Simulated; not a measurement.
**Computed properties of Se**

Se:
```
CELL_PARAMETERS angstrom
      4.52804     0.00000     0.00000
     -2.26402     3.92140     0.00000
      0.00000     0.00000     5.04320
ATOMIC_POSITIONS crystal
  Se 0.21848 0.00000 0.83333
  Se 0.00000 0.21848 0.16667
  Se 0.78152 0.78152 0.50000
```

Space group P3_121 (No. 152), trigonal Se type; conventional cell a = 4.528 Å, b = 4.528 Å, c = 5.043 Å, α = 90.00°, β = 90.00°, γ = 120.00°.

Method: plane-wave PAW PBE. Structure relaxed to zero pressure with the same functional. Other levels are named where they apply.

Cell and energy:

- Volume per atom: 29.85 Å³
- Density: 4.39 g/cm³

Electronic structure:

- Band gap: 1.04 eV (indirect)
- Valence-band maximum: at L
- Conduction-band minimum: at H (2 equivalent valleys)
- Smallest direct gap on the standard path: 1.22 eV

Mechanics:

- Bulk modulus (Birch–Murnaghan fit): 4.5 GPa
- Pressure derivative B′: 12.0
- Elastic constants (relaxed ions, GPa): C11 = 7.2, C12 = 2.3, C13 = 8.9, C14 = 2.9, C33 = 70.0, C44 = 11.3
- Mechanical stability: stable (all eigenvalues of C positive)
- Piezoelectric stress constants (proper, relaxed ions, C/m²): e11 = -0.43, e12 = e26 = 0.43

Measured values beside these (the calculation is for a static lattice, so differences also hold thermal and zero-point effects unless the basis says static lattice):

```tsv
quantity	measured	PBE	basis and source
gap (eV)	1.95	1.04 (no spin–orbit coupling)	optical gap; temperature not stated; as given in Hadeel Moustafa, Jiban Kangsabanik, Fabian Bertoldo et al., Physical Review Materials (2024), arXiv:2306.05092
```

The cell was relaxed with PBE under the symmetry of its start. A crystal of weakly bound chains computed without a dispersion correction: the cell and the soft elastic constants depend strongly on that. Spin–orbit coupling is left out wherever it is not named.

Potentials: the later of the program's two PAW sets.
